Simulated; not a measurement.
Lattice thermal conductivity (direction average) of RbCl in the rock salt structure from the linearised phonon Boltzmann equation (three-phonon plus isotope scattering), the program, PBEsol functional, plane-wave PAW; third-order constants from a 54-atom supercell out to 6.9 Å, harmonic mesh 6×6×6, k mesh 6×6×6, scattering mesh 13×13×13.

```csv
T (K),κ (W/m/K)
200,3.58
250,2.87
300,2.40
400,1.82
500,1.47
600,?
```

Q: Fit a power law y = A x^b to κ (y) against T (x) over the rows shown, predict the withheld row, and say how far to trust it.

A: With u = ln x and v = ln y, the means are 5.746 and 0.8378, Σ(u−ū)(v−v̄) = -0.5168 and Σ(u−ū)² = 0.5325, so the slope is -0.971 and the intercept 6.415. The largest residual of the fit is 0.011. At x = 600 it predicts 1.23; the computed value is 1.25, so the extrapolation misses by -0.02 (-1.7 %). The form of the fit is imposed, not derived, and one withheld row is a single test of it.

Computed at 300 K against measurement: lattice thermal conductivity 2.4 computed, 2.8 measured W/(m K) (-14 %; Cormac Toher, Corey Oses, Jose J. Plata et al., Physical Review Materials (2017), arXiv:1611.05714).  

Supercell, cutoff and meshes were set by a common rule and not converged for this crystal in particular.

The crystal is held in this phase and at one fixed volume throughout; thermal expansion, which would lower κ further on heating, four-phonon scattering, melting and phase transitions are not modelled.
